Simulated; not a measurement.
fcc Pb, bulk modulus

Reference value: 47 GPa (measured, corrected for temperature and zero-point phonon effects; as tabulated in Levämäki et al. (2014), arXiv:1402.3671).

```
level (code)         value (GPa)  cell (Å³/atom)  error (%)
-------------------  -----------  --------------  ---------
LDA                52.2           29.05      +11.1
PBE                39.2           32.01      -16.6
PBE+SOC            37.4           32.15        -20
PBEsol             47.2           30.02       +0.4
PBEsol+SOC         45.1           30.06       -4.0
r²SCAN             43.7           31.13       -7.0
r²SCAN+SOC         41.6           31.28      -11.5
HSE06              42.2           31.21      -10.2
PBE0               43.5           31.24       -7.4
```

Closest of these to the reference: PBEsol (+0.4 %). PBE+SOC (-20 %) lies farthest from it. Within 15 %: LDA, PBEsol, PBEsol+SOC, r²SCAN, r²SCAN+SOC, HSE06, PBE0. Of the first-principles levels, DFT without exact exchange (LDA, PBEsol, PBEsol+SOC, r²SCAN, r²SCAN+SOC) would do here.

Density-functional levels without +SOC have no spin–orbit coupling. Each level is taken at its own relaxed cell. Cutoffs and k meshes differ between the levels. The program's density-functional and Hartree–Fock values are scalar-relativistic unless marked +SOC, with PAW data made under PBE.

Differences are worked out from the printed values.

The program is a first-principles code.
